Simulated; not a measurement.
According to the unnamed program at the PBE level (PAW), PtS in the tetragonal phase (P4_2/mmc; Pt on 2c, S on 2e) relaxes to a = 3.532 Å, c = 6.111 Å. Pt has 4 nearest neighbours from 2.34 Å (square planar); S has 4 nearest neighbours from 2.34 Å (tetrahedral). Its formation energy from the elements is -0.44 eV/atom, with no fitted shifts.

It is gapped at this level: 0.41 eV (direct). The valence maximum lies at M and the conduction minimum at M.

Measured, for comparison: gap (eV) 0.80 [room temperature; as given in M. J. van Setten, M. Giantomassi, X. Gonze et al., Physical review. B. (2017), arXiv:1709.07349] against 0.41 (no spin–orbit coupling). The calculation is for a static lattice.

The first step of the workflow began from a Materials Project structure, measured or hypothetical; the Crystallography Open Database files this formula in space group No. 131, but the cells were not matched. Whether it is the stable phase at ambient conditions was not checked. Symmetry was held in the PBE relaxation; its stability against distortions is not shown here. The run is not spin-polarised. The references are the lowest solids computed at this level, not always the standard phases. Scalar-relativistic: spin–orbit coupling is off unless named, which matters more the heavier the elements.

Potentials: the earlier of the program's two PAW sets.
